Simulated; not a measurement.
# H2Cl (doublet): trial inputs and their diagnosis at distance H1–H2 along a hydrogen transfer = 0.912 Å

1 input is run for H2Cl (doublet) as typed; the log has to tell whether the result can be used and what must change.

The runs use an electronic-structure code, Gaussian basis; the settings change from run to run.

5 further runs of the same task are left out: 3 that didn't finish, 2 set aside as unsound or not needed.

## (1) What is computed

The geometry derives from fragments relaxed apart (PBE0/def2-TZVP) and kept rigid, so it is no stationary point. A hydrogen atom is moved between rigid fragments.

3 atoms, charge 0, spin multiplicity 2.

Atoms are counted from 1 here; the program's logs count them from 0.

No contacts short enough for the rule that draws bonds.

## (2) Attempt 1

Contents of in.yaml:

```yaml
crystal:
  periodic: [false, false, false]
  atoms:
    - {symbol: H, position_ang: [0.000000, 0.000000, -1.196667]}
    - {symbol: H, position_ang: [0.000000, 0.000000, -0.284667]}
    - {symbol: Cl, position_ang: [0.000000, 0.000000, 1.481333]}
basis:
  gaussian: {orbitals: "6-31G*"}
magnetization: {spin_polarized: false, initial_magnetization: 1}
correlation: {active_space: {ras: {orbitals: [4, 1, 13], electrons: 29, max_holes: 2, max_particles: 2}, fixed_orbitals: true}}
output: {forces: true}
```

Run with:

```bash
dft run in.yaml --threads 1 --pin off --events-out ev --progress --plain --max-ram 2393MiB
```

Standard output:

```text
Functional definition: HF
  name "HF"
  cite "Fock, Z. Phys. 61, 126 (1930) doi:10.1007/BF01340294"
  parent pbe
  exchange = exact_x
  correlation = 0
228 factors; integrals over basis functions are off by at most 8.2e-4 eV
mean field evaluation 1: about -12530.8649 eV, gradient 9.0e0 eV
mean field evaluation 2: about -12530.8661 eV, gradient 9.0e0 eV
mean field evaluation 4: about -12531.6858 eV, gradient 1.8e0 eV
mean field evaluation 8: about -12531.8067 eV, gradient 8.4e-4 eV
mean field evaluation 16: about -12531.2779 eV, gradient 1.5e-4 eV
mean field evaluation 32: about -12531.2779 eV, gradient 7.0e-2 eV
mean field -12531.80669299 eV, -460.5354016036 hartree, gradient 1.6e-6 eV, S^2 0.750000; 7 other end points of the search recorded, 0 dependent functions left out
reference -12531.80669299 eV, -460.5354016036 hartree; 10, 9 occupied and 13, 14 virtual orbitals, 228 factors
Error: 29 electrons in 18 orbitals form no window around the highest filled level of the reference
```

It took 0.18 s on 1 thread of Arm Neoverse V1, shared host.

Diagnosis: The run stopped with an error. The electron count of the restricted space is wrong. To mend it, count the correlated electrons again.

## (3) How the runs ended

```
attempt        level                ended                                                cause    time
      1  CISD/6-31G*  stopped by an error  the electron count of the restricted space is wrong  0.18 s
```

1 stopped by an error.
